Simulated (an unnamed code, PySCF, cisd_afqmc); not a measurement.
System: NH₂, charge 0, doublet. NH2 (SMILES [NH2], doublet).
B3LYP-D3(BJ)/def2-TZVP minimum from the unnamed code:
```xyz
3

N      0.0046     0.0019     0.1418
H     -0.0276     0.7996    -0.5065
H     -0.0044    -0.8126    -0.4860
```
Charge 0, spin multiplicity 2.

Property: enthalpy of formation at 298 K (by atomisation, with ideal-gas terms from PySCF's Hessian at B3LYP-D3(BJ)/def2-TZVP and the atoms' measured values of the G2/97 table; no spin-orbit terms), in kJ/mol. UHF or UKS for unpaired electrons; spin-orbit terms are left out. Correlated methods leave the cores frozen. Rows without X2C or -DK are non-relativistic. The Monte Carlo rows (phaseless AFQMC, CISD trial, step 0.005/hartree) carry one-sigma bars that omit the constraint's bias. Outlying blocks are dropped, and bars are widened where a walk drifts. Over all cases where full CI ran beside it in this data, AFQMC minus full CI had a median of +0.1 mEh and passed +0.4 mEh in a tenth of the cases. CBS(X,Y): correlation extrapolated as X^-3, Hartree-Fock from the larger set (Q,5: extrapolated as (X+1)exp(-9√X)). A bracket is a step between two methods taken in the basis named. Functionals run without relativity, which enters their misses. 'core' is core correlation in cc-pwCVTZ, 'X2C' scalar relativity in cc-pVTZ-DK, both at CCSD(T). Full CI freezes restricted core orbitals, also for open shells; the composite that ends in it estimates full CI at the basis-set limit. For partners of very few electrons the exact lower level stands in for a higher one.

Measured: 45.1 kcal/mol, 188.7 kJ/mol (G2/97 table in ASE (Curtiss et al.)). This is an older value, and newer thermochemical tables put it slightly lower, so the composites' small negative errors come largely from the reference.

```json
[
 {"level": "HF/cc-pVDZ", "program": "unnamed code", "enthalpy of formation at 298 K (kJ/mol)": "484.1", "error against that value": "295.4"},
 {"level": "PBE/def2-TZVPD", "program": "unnamed code", "enthalpy of formation at 298 K (kJ/mol)": "163.4", "error against that value": "-25.3"},
 {"level": "MP2/cc-pVQZ", "program": "unnamed code", "enthalpy of formation at 298 K (kJ/mol)": "210.5", "error against that value": "21.8"},
 {"level": "CCSD(T)/cc-pV5Z", "program": "unnamed code", "enthalpy of formation at 298 K (kJ/mol)": "192.6", "error against that value": "3.9"},
 {"level": "CCSDT(Q)/aug-cc-pVTZ", "program": "unnamed code", "enthalpy of formation at 298 K (kJ/mol)": "205.2", "error against that value": "16.5"},
 {"level": "FCI/cc-pVDZ", "program": "unnamed code", "enthalpy of formation at 298 K (kJ/mol)": "277.1", "error against that value": "88.4"},
 {"level": "CCSD(T)/CBS(cc-pVQZ,cc-pV5Z) + [AFQMC/CISD - CCSD(T)]/cc-pVTZ + core + X2C", "program": "unnamed code + cisd_afqmc", "enthalpy of formation at 298 K (kJ/mol)": "186.0 ± 0.3", "error against that value": "-2.7"},
 {"level": "CCSD(T)/CBS(cc-pVQZ,cc-pV5Z) + [CCSDT(Q) - CCSD(T)]/cc-pVTZ + [CCSDTQ - CCSDT(Q)]/cc-pVDZ + core + X2C", "program": "unnamed code", "enthalpy of formation at 298 K (kJ/mol)": "185.9", "error against that value": "-2.8"},
 {"level": "CCSD(T)/CBS(cc-pVQZ,cc-pV5Z) + [CCSDT(Q) - CCSD(T)]/cc-pVQZ + [FCI - CCSDT(Q)]/cc-pVDZ + core + X2C", "program": "unnamed code", "enthalpy of formation at 298 K (kJ/mol)": "185.6", "error against that value": "-3.1"}
]
```
